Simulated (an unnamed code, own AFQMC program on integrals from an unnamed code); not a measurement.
# AlP (triplet): quantum Monte Carlo beside coupled cluster at distance Al1–P2 = 1.729 Å, 6-31G

Aim: compute AlP (triplet) with auxiliary-field quantum Monte Carlo on the same integrals as coupled cluster, and set the energies side by side.

Program: unnamed code, Gaussian basis, and an in-house AFQMC program on its integrals; all values are calculated. Level of theory: 6-31G, frozen cores. These are calculated values, not measurements.

To be run: Full CI; PBE (unrestricted); r2SCAN (unrestricted); PBE0 (unrestricted); B3LYP (unrestricted); CCSD(T) on UHF; wB97M-V (unrestricted); B2PLYP (unrestricted); Full CI; Full CI (quintet); CCSDT(Q) on UHF; CCSDTQ on UHF; Phaseless AFQMC, CISD trial on UHF; Phaseless AFQMC, CISD trial on UHF.

4 further runs of the same task are left out: 1 for a known fault of the program, 3 that didn't finish.

**1. What is computed**

The geometry derives from a PBE0/def2-TZVP stationary point (not a proven minimum). One bond is set to the value named and the two fragments are kept rigid.

2 atoms, charge 0, spin multiplicity 3.

Atoms are counted from 1 here; the program's logs count them from 0.

Bond lengths: Al1–P2 1.729 Å.

**2. Full CI**

in.yaml

```yaml
crystal:
  periodic: [false, false, false]
  atoms:
    - {symbol: Al, position_ang: [0.000000, 0.000000, 0.000000]}
    - {symbol: P, position_ang: [0.000000, 0.000000, 1.729000]}
basis:
  gaussian: {orbitals: 6-31G}
magnetization: {spin_polarized: false, initial_magnetization: 2}
correlation: {method: fci, electrons: outside_noble_gas}
```

Command:

```console
> dft run in.yaml --threads 1 --pin off --events-out ev --progress --plain --max-ram 16896MiB --backend cuda --devices 0, --max-vram 18GiB
```

Standard output:

```text
Functional definition: HF
  name "HF"
  cite "Fock, Z. Phys. 61, 126 (1930) doi:10.1007/BF01340294"
  parent pbe
  exchange = exact_x
  correlation = 0
496 factors; integrals over basis functions are off by at most 5.8e-8 eV
mean field evaluation 1: about -15846.9656 eV, gradient 8.7e0 eV
mean field evaluation 2: about -15846.9731 eV, gradient 8.7e0 eV
mean field evaluation 4: about -15847.5329 eV, gradient 1.7e0 eV
mean field evaluation 8: about -15847.6171 eV, gradient 1.5e-1 eV
mean field evaluation 16: about -15847.6231 eV, gradient 4.5e-2 eV
mean field evaluation 32: about -15846.6681 eV, gradient 1.1e-1 eV
mean field evaluation 64: about -15846.6665 eV, gradient 1.1e-1 eV
mean field -15847.61767399 eV, -582.3892076182 hartree, gradient 1.5e-6 eV, S^2 2.000000; 11 other end points of the search recorded, 0 dependent functions left out
mean field evaluation 96: about -15847.5772 eV, gradient 1.2e0 eV
mean field evaluation 128: about -15846.7155 eV, gradient 5.5e-2 eV
determinant -15847.61767399 eV, -582.3892076182 hartree, with singles and doubles -15849.81583665 eV, -582.4699886059 hartree
determinant -15846.66665481 eV, -582.3542583077 hartree, with singles and doubles -15848.90165446 eV, -582.4363930301 hartree
determinant -15846.12385380 eV, -582.3343107386 hartree, with singles and doubles -15848.00957368 eV, -582.4036096661 hartree
10 core orbitals not correlated: weight in the atoms' cores, before any rotation towards them, 1.000 or more for the frozen orbitals, at most 0.000 for the correlated occupied ones
reference -15847.61767399 eV, -582.3892076182 hartree; 5, 3 occupied and 11, 13 virtual orbitals, 496 factors
state -15849.92301710 eV, -582.4739274148 hartree
Total energy: -15849.92301710 eV, -582.4739274148 hartree
```

Run time: 6.5 s. Hardware: 1 × NVIDIA H100 80GB HBM3 with 1 thread of AMD EPYC 7R13 (Zen 3), shared host.

From the report: 827,904 determinants, symmetry B2.

**3. PBE (unrestricted)**

in.yaml

```yaml
crystal:
  periodic: [false, false, false]
  atoms:
    - {symbol: Al, position_ang: [0.000000, 0.000000, 0.000000]}
    - {symbol: P, position_ang: [0.000000, 0.000000, 1.729000]}
basis:
  gaussian: {orbitals: 6-31G}
magnetization: {spin_polarized: true, initial_magnetization: 2}
hamiltonian: {xc: {name: PBE}}
output: {orbitals: {seedname: orbitals}}
```

Command:

```console
> dft run in.yaml --threads 1 --pin off --events-out ev --progress --plain --max-ram 5632MiB --backend cpu
```

Standard output:

```text
Functional definition: PBE
  name "PBE"
  cite "Perdew, Burke & Ernzerhof, Phys. Rev. Lett. 77, 3865 (1996) doi:10.1103/PhysRevLett.77.3865"
  parent pbe
  parameter kappa = 0.804
  parameter beta = 0.06672455060314922
  exchange = pbe_x(kappa = kappa, mu = beta*pi^2/3)
  correlation = pbe_c(beta = beta)
281 factors; integrals over basis functions are off by at most 1.0e-4 eV
mean field evaluation 1: about -15867.8338 eV, gradient 1.5e1 eV
mean field evaluation 2: about -15850.8961 eV, gradient 4.3e1 eV
mean field evaluation 4: about -15870.0447 eV, gradient 1.2e0 eV
mean field evaluation 8: about -15870.0566 eV, gradient 1.3e-3 eV
mean field evaluation 16: about -15870.0633 eV, gradient 3.5e-2 eV
mean field -15870.05657270 eV, -583.2138219362 hartree, gradient 6.6e-5 eV, S^2 2.000928; 2 other end points of the search recorded, 0 dependent functions left out
reference -15870.05660006 eV, -583.2138229416 hartree; 15, 13 occupied and 11, 13 virtual orbitals, 281 factors
Total energy: -15870.05660006 eV, -583.2138229416 hartree
```

Run time: 0.67 s. Hardware: 1 thread of AMD EPYC 7R13 (Zen 3), shared host.

From the report: ⟨S²⟩ of the determinant 2.001 (pure triplet: 2.00).

**4. r2SCAN (unrestricted)**

Edit in.yaml of step 3 so:

```diff
@@ -8,3 +8,2 @@
 magnetization: {spin_polarized: true, initial_magnetization: 2}
-hamiltonian: {xc: {name: PBE}}
-output: {orbitals: {seedname: orbitals}}
+hamiltonian: {xc: {name: r2SCAN}}
```

The command is unchanged.

Standard output:

```text
Functional definition: r2SCAN
  name "r2SCAN"
  cite "Furness, Kaplan, Ning, Perdew & Sun, J. Phys. Chem. Lett. 11, 8208 (2020) doi:10.1021/acs.jpclett.0c02405"
  cite "Furness, Kaplan, Ning, Perdew & Sun, J. Phys. Chem. Lett. 11, 9248 (2020) doi:10.1021/acs.jpclett.0c03077"
  parent r2scan
  parameter k0 = 0.174
  parameter k1 = 0.065
  parameter a1 = 4.9479
  exchange = r2scan_x(k0 = k0, k1 = k1, a1 = a1)
  correlation = r2scan_c
281 factors; integrals over basis functions are off by at most 1.0e-4 eV
mean field evaluation 1: about -15874.7177 eV, gradient 1.4e1 eV
mean field evaluation 2: about -15862.8720 eV, gradient 3.7e1 eV
mean field evaluation 4: about -15876.5339 eV, gradient 6.2e-1 eV
mean field evaluation 8: about -15876.5356 eV, gradient 2.9e-3 eV
mean field evaluation 16: about -15876.5412 eV, gradient 4.0e-2 eV
mean field -15876.53562467 eV, -583.4519227044 hartree, gradient 3.1e-5 eV, S^2 2.001952; 2 other end points of the search recorded, 0 dependent functions left out
reference -15876.53563603 eV, -583.4519231217 hartree; 15, 13 occupied and 11, 13 virtual orbitals, 281 factors
Total energy: -15876.53563603 eV, -583.4519231217 hartree
```

Run time: 1.5 s. Hardware: 1 thread of AMD EPYC 7R13 (Zen 3), shared host.

From the report: ⟨S²⟩ of the determinant 2.002 (pure triplet: 2.00).

**5. PBE0 (unrestricted)**

Edit in.yaml of step 4 so:

```diff
@@ -8,2 +8,3 @@
 magnetization: {spin_polarized: true, initial_magnetization: 2}
-hamiltonian: {xc: {name: r2SCAN}}
+hamiltonian: {xc: {name: PBE0}}
+output: {orbitals: {seedname: orbitals}}
```

The command is unchanged.

Standard output:

```text
Functional definition: PBE0
  name "PBE0"
  cite "Adamo & Barone, J. Chem. Phys. 110, 6158 (1999) doi:10.1063/1.478522"
  cite "Perdew, Burke & Ernzerhof, Phys. Rev. Lett. 77, 3865 (1996) doi:10.1103/PhysRevLett.77.3865"
  parent pbe
  parameter a = 0.25
  parameter kappa = 0.804
  parameter beta = 0.06672455060314922
  exchange = (1 - a)*pbe_x(kappa = kappa, mu = beta*pi^2/3) + a*exact_x
  correlation = pbe_c(beta = beta)
281 factors; integrals over basis functions are off by at most 1.0e-4 eV
mean field evaluation 1: about -15869.9702 eV, gradient 1.2e1 eV
mean field evaluation 2: about -15865.7787 eV, gradient 2.5e1 eV
mean field evaluation 4: about -15871.3936 eV, gradient 2.4e-1 eV
mean field evaluation 8: about -15871.3951 eV, gradient 6.3e-3 eV
mean field evaluation 16: about -15871.2976 eV, gradient 1.2e0 eV
mean field -15871.39507383 eV, -583.2630109452 hartree, gradient 1.8e-5 eV, S^2 2.002110; 1 other end points of the search recorded, 0 dependent functions left out
reference -15871.39509445 eV, -583.2630117030 hartree; 15, 13 occupied and 11, 13 virtual orbitals, 281 factors
Total energy: -15871.39509445 eV, -583.2630117030 hartree
```

Run time: 0.57 s. Hardware: 1 thread of AMD EPYC 7R13 (Zen 3), shared host.

From the report: ⟨S²⟩ of the determinant 2.002 (pure triplet: 2.00).

**6. B3LYP (unrestricted)**

Edit in.yaml of step 5 so:

```diff
@@ -8,3 +8,2 @@
 magnetization: {spin_polarized: true, initial_magnetization: 2}
-hamiltonian: {xc: {name: PBE0}}
-output: {orbitals: {seedname: orbitals}}
+hamiltonian: {xc: {name: B3LYP}}
```

The command is unchanged.

Standard output, cut to the lines that bear on the results:

```text
Functional definition: B3LYP
  name "B3LYP"
  cite "Stephens, Devlin, Chabalowski & Frisch, J. Phys. Chem. 98, 11623 (1994) doi:10.1021/j100096a001"
  cite "Becke, Phys. Rev. A 38, 3098 (1988) doi:10.1103/PhysRevA.38.3098"
  cite "Lee, Yang & Parr, Phys. Rev. B 37, 785 (1988) doi:10.1103/PhysRevB.37.785"
  cite "Vosko, Wilk & Nusair, Can. J. Phys. 58, 1200 (1980) doi:10.1139/p80-159"
[...]
281 factors; integrals over basis functions are off by at most 1.0e-4 eV
[...]
mean field -15878.98951811 eV, -583.5421016249 hartree, gradient 1.9e-5 eV, S^2 2.001894; 2 other end points of the search recorded, 0 dependent functions left out
reference -15878.98968732 eV, -583.5421078433 hartree; 15, 13 occupied and 11, 13 virtual orbitals, 281 factors
Total energy: -15878.98968732 eV, -583.5421078433 hartree
```

Run time: 0.72 s. Hardware: 1 thread of AMD EPYC 7R13 (Zen 3), shared host.

From the report: ⟨S²⟩ of the determinant 2.002 (pure triplet: 2.00).

**7. CCSD(T) on UHF**

Edit in.yaml of step 6 so:

```diff
@@ -8,2 +8,2 @@
 magnetization: {spin_polarized: true, initial_magnetization: 2}
-hamiltonian: {xc: {name: B3LYP}}
+correlation: {method: ccsd_t, electrons: outside_noble_gas, hamiltonian_folder: ham}
```

Command:

```console
> dft run in.yaml --threads 1 --pin off --events-out ev --progress --plain --max-ram 16896MiB --backend cuda --devices 0, --max-vram 18GiB
```

Standard output, cut to the lines that bear on the results:

```text
Functional definition: HF
  name "HF"
  cite "Fock, Z. Phys. 61, 126 (1930) doi:10.1007/BF01340294"
  parent pbe
[...]
281 factors; integrals over basis functions are off by at most 1.0e-4 eV
[...]
mean field -15847.66756365 eV, -582.3910410293 hartree, gradient 2.6e-6 eV, S^2 2.007818; 14 other end points of the search recorded, 0 dependent functions left out
determinant -15847.66756365 eV, -582.3910410293 hartree, with singles and doubles -15849.81827597 eV, -582.4700782491 hartree
determinant -15846.71549382 eV, -582.3560531084 hartree, with singles and doubles -15848.90112038 eV, -582.4363734028 hartree
determinant -15846.18187912 eV, -582.3364431298 hartree, with singles and doubles -15848.01055771 eV, -582.4036458284 hartree
determinant -15844.42227328 eV, -582.2717788077 hartree, with singles and doubles -15846.04964929 eV, -582.3315837731 hartree
10 core orbitals not correlated: weight in the atoms' cores, before any rotation towards them, 1.000 or more for the frozen orbitals, at most 0.000 for the correlated occupied ones
reference -15847.66756365 eV, -582.3910410293 hartree; 5, 3 occupied and 11, 13 virtual orbitals, 281 factors
second order -1.70960415 eV of doubles, -0.00000000 eV of singles
cycle   1  -2.15101069 eV  change   -3.0e-4 eV  update   1.2e-3
[...]
cycle   7  -2.15147507 eV  change    7.5e-8 eV  update   7.1e-6
perturbative correction -0.08020524 eV, -0.0029474881 hartree
Total energy: -15849.89924396 eV, -582.4730537679 hartree
```

Wall time 3.7 s (1 × NVIDIA H100 80GB HBM3 with 1 thread of AMD EPYC 7R13 (Zen 3), shared host).

From the report: ⟨S²⟩ of the determinant 2.008 (pure triplet: 2.00); correlation -2.2317 eV; T1 0.035; largest double amplitude 0.07.

This run also writes the integrals to the folder ham.

**8. wB97M-V (unrestricted)**

Edit in.yaml of step 7 so:

```diff
@@ -8,2 +8,3 @@
 magnetization: {spin_polarized: true, initial_magnetization: 2}
-correlation: {method: ccsd_t, electrons: outside_noble_gas, hamiltonian_folder: ham}
+hamiltonian: {xc: {name: wB97M-V}}
+output: {orbitals: {seedname: orbitals}}
```

Command:

```console
> dft run in.yaml --threads 1 --pin off --events-out ev --progress --plain --max-ram 5632MiB --backend cpu
```

Standard output, cut to the lines that bear on the results:

```text
Functional definition: wB97M-V
  name "wB97M-V"
  cite "Mardirossian & Head-Gordon, J. Chem. Phys. 144, 214110 (2016) doi:10.1063/1.4952647"
  cite "Becke, J. Chem. Phys. 107, 8554 (1997) doi:10.1063/1.475007"
  cite "Vydrov & Van Voorhis, J. Chem. Phys. 133, 244103 (2010) doi:10.1063/1.3521275"
  # Of w^i u^j: cxij and so on, Table III.
[...]
  gx(w, u) = 1 - cx + cx01*u + cx10*w
  gss(w, u) = css00 + css04*u^4 + css10*w + css20*w^2 + css43*w^4*u^3
  gos(w, u) = cos00 + cos10*w + (cos20 + cos21*u)*w^2 + (cos60 + cos61*u)*w^6
[...]
      + integral(e_c_pw_mod_opposite_spin*gos(b97_w_opposite, b97_u_opposite)) + vv10(b, c)
281 factors; integrals over basis functions are off by at most 1.0e-4 eV
123 factors; integrals over basis functions are off by at most 3.7e-6 eV
[...]
mean field -15876.99903293 eV, -583.4689526437 hartree, gradient 6.9e-5 eV, S^2 2.002475; 1 other end points of the search recorded, 0 dependent functions left out
reference -15876.99906320 eV, -583.4689537560 hartree; 15, 13 occupied and 11, 13 virtual orbitals, 281 factors
Total energy: -15876.99906320 eV, -583.4689537560 hartree
```

Run time: 2.3 s. Hardware: 1 thread of AMD EPYC 7R13 (Zen 3), shared host.

From the report: ⟨S²⟩ of the determinant 2.002 (pure triplet: 2.00).

**9. B2PLYP (unrestricted)**

Edit in.yaml of step 8 so:

```diff
@@ -8,3 +8,3 @@
 magnetization: {spin_polarized: true, initial_magnetization: 2}
-hamiltonian: {xc: {name: wB97M-V}}
-output: {orbitals: {seedname: orbitals}}
+hamiltonian: {xc: {name: B2PLYP}}
+correlation: {electrons: outside_noble_gas}
```

The command is unchanged.

Standard output, cut to the lines that bear on the results:

```text
Functional definition: B2PLYP
  name "B2PLYP"
  cite "Grimme, J. Chem. Phys. 124, 034108 (2006) doi:10.1063/1.2148954"
  cite "Becke, Phys. Rev. A 38, 3098 (1988) doi:10.1103/PhysRevA.38.3098"
  cite "Lee, Yang & Parr, Phys. Rev. B 37, 785 (1988) doi:10.1103/PhysRevB.37.785"
[...]
281 factors; integrals over basis functions are off by at most 1.0e-4 eV
[...]
mean field -15869.78264184 eV, -583.2037551626 hartree, gradient 9.4e-6 eV, S^2 2.004245; 2 other end points of the search recorded, 0 dependent functions left out
10 core orbitals not correlated: weight in the atoms' cores, before any rotation towards them, 1.000 or more for the frozen orbitals, at most 0.000 for the correlated occupied ones
reference -15869.78274929 eV, -583.2037591112 hartree; 5, 3 occupied and 11, 13 virtual orbitals, 281 factors
second order -2.36804038 eV of doubles, -0.00000000 eV of singles
Total energy: -15870.42212019 eV, -583.2272555584 hartree
```

It took 0.7 s on 1 thread of AMD EPYC 7R13 (Zen 3), shared host.

From the report: ⟨S²⟩ of the determinant 2.004 (pure triplet: 2.00).

**10. Full CI**

in.yaml

```yaml
hamiltonian:
  integrals:
    folder: ../ham
correlation: {method: fci}
```

Command:

```console
> dft run in.yaml --threads 1 --pin off --events-out ev --progress --plain --max-ram 16896MiB --backend cuda --devices 0, --max-vram 18GiB
```

Standard output:

```text
Functional definition: HF
  name "HF"
  cite "Fock, Z. Phys. 61, 126 (1930) doi:10.1007/BF01340294"
  parent pbe
  exchange = exact_x
  correlation = 0
reference -15847.66756365 eV, -582.3910410293 hartree; 5, 3 occupied and 11, 13 virtual orbitals, 281 factors
state -15849.92313002 eV, -582.4739315644 hartree
Total energy: -15849.92313002 eV, -582.4739315644 hartree
```

It took 8.5 s on 1 × NVIDIA H100 80GB HBM3 with 1 thread of AMD EPYC 7R13 (Zen 3), shared host.

From the report: 611,520 determinants.

**11. Full CI (quintet)**

in.yaml

```yaml
crystal:
  periodic: [false, false, false]
  atoms:
    - {symbol: Al, position_ang: [0.000000, 0.000000, 0.000000]}
    - {symbol: P, position_ang: [0.000000, 0.000000, 1.729000]}
basis:
  gaussian: {orbitals: 6-31G}
magnetization: {spin_polarized: false, initial_magnetization: 4}
correlation: {method: fci, electrons: outside_noble_gas}
```

Launched as before.

Standard output, cut to the lines that bear on the results:

```text
Functional definition: HF
  name "HF"
  cite "Fock, Z. Phys. 61, 126 (1930) doi:10.1007/BF01340294"
  parent pbe
[...]
496 factors; integrals over basis functions are off by at most 5.8e-8 eV
[...]
mean field -15844.87397706 eV, -582.2883786156 hartree, gradient 2.1e-6 eV, S^2 6.000000; 11 other end points of the search recorded, 0 dependent functions left out
[...]
determinant -15844.87397706 eV, -582.2883786156 hartree, with singles and doubles -15846.15059936 eV, -582.3352936200 hartree
determinant -15844.25951778 eV, -582.2657976534 hartree, with singles and doubles -15845.59000111 eV, -582.3146920140 hartree
10 core orbitals not correlated: weight in the atoms' cores, before any rotation towards them, 1.000 or more for the frozen orbitals, at most 0.000 for the correlated occupied ones
reference -15844.87397706 eV, -582.2883786156 hartree; 6, 2 occupied and 10, 14 virtual orbitals, 496 factors
state -15846.18719763 eV, -582.3366385813 hartree
Total energy: -15846.18719763 eV, -582.3366385813 hartree
```

Wall time 23 s (1 × NVIDIA H100 80GB HBM3 with 1 thread of AMD EPYC 7R13 (Zen 3), shared host).

From the report: 240,128 determinants, symmetry B2.

**12. CCSDT(Q) on UHF**

in.yaml

```yaml
crystal:
  periodic: [false, false, false]
  atoms:
    - {symbol: Al, position_ang: [0.000000, 0.000000, 0.000000]}
    - {symbol: P, position_ang: [0.000000, 0.000000, 1.729000]}
basis:
  gaussian: {orbitals: 6-31G}
magnetization: {spin_polarized: true, initial_magnetization: 2}
correlation: {method: ccsdt_q, electrons: outside_noble_gas}
```

Same command.

Standard output, cut to the lines that bear on the results:

```text
Functional definition: HF
  name "HF"
  cite "Fock, Z. Phys. 61, 126 (1930) doi:10.1007/BF01340294"
  parent pbe
[...]
496 factors; integrals over basis functions are off by at most 5.8e-8 eV
[...]
mean field -15847.66763352 eV, -582.3910435968 hartree, gradient 2.7e-6 eV, S^2 2.007819; 14 other end points of the search recorded, 0 dependent functions left out
determinant -15847.66763352 eV, -582.3910435968 hartree, with singles and doubles -15849.81833652 eV, -582.4700804743 hartree
determinant -15846.71558142 eV, -582.3560563276 hartree, with singles and doubles -15848.90119633 eV, -582.4363761941 hartree
determinant -15846.18192733 eV, -582.3364449014 hartree, with singles and doubles -15848.01060757 eV, -582.4036476609 hartree
determinant -15844.42236939 eV, -582.2717823400 hartree, with singles and doubles -15846.04973882 eV, -582.3315870632 hartree
10 core orbitals not correlated: weight in the atoms' cores, before any rotation towards them, 1.000 or more for the frozen orbitals, at most 0.000 for the correlated occupied ones
reference -15847.66763352 eV, -582.3910435968 hartree; 5, 3 occupied and 11, 13 virtual orbitals, 496 factors
second order -1.70961248 eV of doubles, -0.00000000 eV of singles
cycle   1  -1.94067309 eV  change   -2.3e-1 eV  update   9.0e-2
[...]
cycle  17  -2.25382951 eV  change    3.7e-7 eV  update   6.5e-7
perturbative correction -0.00236941 eV, -0.0000870743 hartree
Total energy: -15849.92383244 eV, -582.4739573779 hartree
```

Wall time 18 s (1 × NVIDIA H100 80GB HBM3 with 1 thread of AMD EPYC 7R13 (Zen 3), shared host).

From the report: ⟨S²⟩ of the determinant 2.008 (pure triplet: 2.00); correlation -2.2562 eV; T1 0.033; largest double amplitude 0.08.

**13. CCSDTQ on UHF**

Edit in.yaml of step 12 so:

```diff
@@ -8,2 +8,2 @@
 magnetization: {spin_polarized: true, initial_magnetization: 2}
-correlation: {method: ccsdt_q, electrons: outside_noble_gas}
+correlation: {method: ccsdtq, electrons: outside_noble_gas}
```

Same command.

Standard output, cut to the lines that bear on the results:

```text
Functional definition: HF
  name "HF"
  cite "Fock, Z. Phys. 61, 126 (1930) doi:10.1007/BF01340294"
  parent pbe
[...]
496 factors; integrals over basis functions are off by at most 5.8e-8 eV
[...]
mean field -15847.66763352 eV, -582.3910435968 hartree, gradient 2.7e-6 eV, S^2 2.007819; 14 other end points of the search recorded, 0 dependent functions left out
determinant -15847.66763352 eV, -582.3910435968 hartree, with singles and doubles -15849.81833652 eV, -582.4700804743 hartree
determinant -15846.71558142 eV, -582.3560563276 hartree, with singles and doubles -15848.90119633 eV, -582.4363761941 hartree
determinant -15846.18192733 eV, -582.3364449014 hartree, with singles and doubles -15848.01060757 eV, -582.4036476609 hartree
determinant -15844.42236939 eV, -582.2717823400 hartree, with singles and doubles -15846.04973882 eV, -582.3315870632 hartree
10 core orbitals not correlated: weight in the atoms' cores, before any rotation towards them, 1.000 or more for the frozen orbitals, at most 0.000 for the correlated occupied ones
reference -15847.66763352 eV, -582.3910435968 hartree; 5, 3 occupied and 11, 13 virtual orbitals, 496 factors
second order -1.70961248 eV of doubles, -0.00000000 eV of singles
cycle   1  -1.94067382 eV  change   -2.3e-1 eV  update   9.0e-2
[...]
cycle  18  -2.25549127 eV  change    2.3e-7 eV  update   6.0e-7
Total energy: -15849.92312479 eV, -582.4739313723 hartree
```

Run time: 23 s. Hardware: 1 × NVIDIA H100 80GB HBM3 with 1 thread of AMD EPYC 7R13 (Zen 3), shared host.

From the report: ⟨S²⟩ of the determinant 2.008 (pure triplet: 2.00); correlation -2.2555 eV; T1 0.032; largest double amplitude 0.08.

(Continued in part 2 of 2.)
